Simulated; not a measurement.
According to the unnamed program at the PBE+D3(BJ) level (PAW), Fe in the bcc (W type) structure (Im-3m) relaxes to a = 2.805 Å.

Electronic character: metallic (no gap). The magnetic state found is ferromagnetic. The net moment is 2.11 μB per atom.

The bulk modulus is 210 GPa.

Measured, for comparison: a (Å) 2.853 [static lattice; 0 K; as given in Daniel Mejia-Rodriguez, S. B. Trickey, Physical review. B. (2018), arXiv:1807.09216] against 2.805; B₀ (GPa) 174 [static lattice; 0 K; as given in H. Levämäki, M. P. J. Punkkinen, K. Kokko et al., Physical Review B (2014), arXiv:1402.3671] against 210. The calculation is for a static lattice.

Symmetry was held in the PBE+D3(BJ) relaxation. Magnetic state: ferromagnetic, chosen from 3 collinear starts compared on coarse meshes (ties went to the first, and starts can fall back to one state), not a proven ground state. Textbook magnetic order: ferromagnetic. The pairwise dispersion correction was not fitted to metals.

Potentials: the later of the program's two PAW sets.
